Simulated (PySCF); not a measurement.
C2H3O2 (SMILES [CH2-]OC=O), charge -1, singlet, at the geometry of the source list; REVPBE/STO-3G run with PySCF.

The PySCF input:
```python
from pyscf import gto, scf, dft

mol = gto.Mole()
mol.atom = '''
    C    -1.055288   -0.067338    0.000000
    O    -0.835098   -1.261681    0.000000
    O    -0.124079    0.903369    0.000000
    H    -2.052439    0.391126    0.000000
    C     1.232820    0.413815    0.000000
    H     1.417042   -0.189644    0.889397
    H     1.417042   -0.189644   -0.889397
'''
mol.basis = 'sto-3g'
mol.charge = -1
mol.spin = 0
mol.verbose = 4
mol.build()

mf = dft.RKS(mol)
mf.xc = 'revpbe'
mf.kernel()
```

### Question
What does PySCF print? Leave out banner, timings and long lists.

### Answer

```
PySCF version 2.14.0

[INPUT] verbose = 4
[INPUT] num. atoms = 7
[INPUT] num. electrons = 32
[INPUT] charge = -1
[INPUT] spin (= nelec alpha-beta = 2S) = 0
[INPUT] symmetry False subgroup None
[INPUT] Mole.unit = angstrom
[INPUT] Symbol           X                Y                Z      unit          X                Y                Z       unit  Magmom
[...]
nuclear repulsion = 114.081714560255
number of shells = 15
number of NR pGTOs = 69
number of NR cGTOs = 23
basis = sto-3g
ecp = {}

******** <class 'pyscf.dft.rks.RKS'> ********
method = RKS
initial guess = minao
damping factor = 0
level_shift factor = 0
DIIS = <class 'pyscf.scf.diis.CDIIS'>
diis_start_cycle = 1
diis_space = 8
diis_damp = 0
SCF conv_tol = 1e-09
SCF conv_tol_grad = None
SCF max_cycles = 50
direct_scf = True
direct_scf_tol = 1e-13
XC library pyscf.dft.libxc version 7.1.2
    S. Lehtola, C. Steigemann, M. J. T. Oliveira, and M. A. L. Marques,  SoftwareX 7, 1–5 (2018)
XC functionals = revpbe
    Y. Zhang and W. Yang,  Phys. Rev. Lett. 80, 890 (1998)
    J. P. Perdew, K. Burke, and M. Ernzerhof,  Phys. Rev. Lett. 77, 3865 (1996)
    J. P. Perdew, K. Burke, and M. Ernzerhof,  Phys. Rev. Lett. 78, 1396 (1997)
radial grids:
    Treutler-Ahlrichs [JCP 102, 346 (1995); DOI:10.1063/1.469408] (M4) radial grids

becke partition: Becke, JCP 88, 2547 (1988); DOI:10.1063/1.454033
pruning grids: <function nwchem_prune>
grids dens level: 3
symmetrized grids: False
atomic radii adjust function: <function treutler_atomic_radii_adjust>
small_rho_cutoff = 0
Set gradient conv threshold to 3.16228e-05
Initial guess from minao.
tot grids = 85824
init E= -225.841670358101
[...]
cycle= 1 E= -224.916747101744  delta_E= 0.925  |g|= 0.794  |ddm|= 3.68
[...]
cycle= 2 E= -223.442003484624  delta_E= 1.47  |g|= 1.59  |ddm|=  4.3
[...]
cycle= 3 E= -224.846378051028  delta_E= -1.4  |g|= 0.928  |ddm|=  3.9
[...]
cycle= 4 E= -225.096890688938  delta_E= -0.251  |g|= 0.337  |ddm|= 1.31
[...]
cycle= 5 E= -225.112717334774  delta_E= -0.0158  |g|= 0.216  |ddm|= 0.599
[...]
cycle= 6 E= -223.94360020396  delta_E= 1.17  |g|= 1.03  |ddm|=  3.6
[...]
cycle= 7 E= -223.958224832225  delta_E= -0.0146  |g|= 1.01  |ddm|= 0.0311
[...]
cycle= 8 E= -223.947557855158  delta_E= 0.0107  |g|= 1.02  |ddm|= 0.0267
[...]
cycle= 9 E= -223.94705757106  delta_E= 0.0005  |g|= 1.02  |ddm|= 0.0173
[...]
cycle= 10 E= -223.956801970826  delta_E= -0.00974  |g|= 1.02  |ddm|= 0.0265
[...]
[...]
[...]
cycle= 22 E= -224.564477650824  delta_E= -1.38  |g|=  1.2  |ddm|= 2.38
[...]
cycle= 23 E= -224.972933228099  delta_E= -0.408  |g|= 0.595  |ddm|= 1.22
[...]
cycle= 24 E= -225.092931945473  delta_E= -0.12  |g|= 0.351  |ddm|= 1.03
[...]
cycle= 25 E= -225.121137018129  delta_E= -0.0282  |g|= 0.146  |ddm|= 0.47
[...]
cycle= 26 E= -223.934784236604  delta_E= 1.19  |g|= 1.04  |ddm|=  3.6
[...]
cycle= 27 E= -223.930447545092  delta_E= 0.00434  |g|= 1.04  |ddm|= 0.0178
[...]
cycle= 28 E= -223.936981311126  delta_E= -0.00653  |g|= 1.04  |ddm|= 0.0229
[...]
cycle= 29 E= -223.93711333574  delta_E= -0.000132  |g|= 1.04  |ddm|= 0.00613
[...]
cycle= 30 E= -223.934620935352  delta_E= 0.00249  |g|= 1.04  |ddm|= 0.00743
[...]
cycle= 31 E= -223.939257940224  delta_E= -0.00464  |g|= 1.03  |ddm|= 0.0119
[...]
cycle= 32 E= -225.127660808176  delta_E= -1.19  |g|= 0.076  |ddm|= 3.61
[...]
cycle= 33 E= -225.129014954618  delta_E= -0.00135  |g|= 0.0535  |ddm|= 0.08
[...]
cycle= 34 E= -223.953282326177  delta_E= 1.18  |g|= 1.02  |ddm|= 3.61
[...]
cycle= 35 E= -223.952865569995  delta_E= 0.000417  |g|= 1.02  |ddm|= 0.00258
[...]
cycle= 36 E= -223.95109877495  delta_E= 0.00177  |g|= 1.02  |ddm|= 0.00743
[...]
cycle= 37 E= -223.952012341982  delta_E= -0.000914  |g|= 1.02  |ddm|= 0.004

WARN: HOMO 0.343550773017814 == LUMO 0.344383789193602

cycle= 38 E= -225.129443719329  delta_E= -1.18  |g|= 0.0507  |ddm|= 3.61
[...]
cycle= 39 E= -223.934965007343  delta_E= 1.19  |g|= 1.04  |ddm|= 3.61
[...]
cycle= 40 E= -223.93669919067  delta_E= -0.00173  |g|= 1.04  |ddm|= 0.00434
[...]
cycle= 41 E= -223.947572380262  delta_E= -0.0109  |g|= 1.03  |ddm|= 0.0227
[...]
cycle= 42 E= -223.949167998468  delta_E= -0.0016  |g|= 1.02  |ddm|= 0.0281
[...]
cycle= 43 E= -223.951020452801  delta_E= -0.00185  |g|= 1.02  |ddm|= 0.0099
[...]
cycle= 44 E= -223.951165916878  delta_E= -0.000145  |g|= 1.02  |ddm|= 0.00292

WARN: HOMO 0.343688503101664 == LUMO 0.344391774740479

cycle= 45 E= -223.951943468046  delta_E= -0.000778  |g|= 1.02  |ddm|= 0.0115
[...]
cycle= 46 E= -223.951407039041  delta_E= 0.000536  |g|= 1.02  |ddm|= 0.0126
[...]
cycle= 47 E= -217.00856263305  delta_E= 6.94  |g|= 3.95  |ddm|= 8.08
[...]
cycle= 48 E= -222.471136626275  delta_E= -5.46  |g|= 2.68  |ddm|= 4.75
[...]
cycle= 49 E= -224.637697051134  delta_E= -2.17  |g|=  1.1  |ddm|=  3.6
[...]
cycle= 50 E= -224.965974308492  delta_E= -0.328  |g|= 0.611  |ddm|= 0.938
SCF not converged.
SCF energy = -224.965974308492
```

Convergence was not reached.
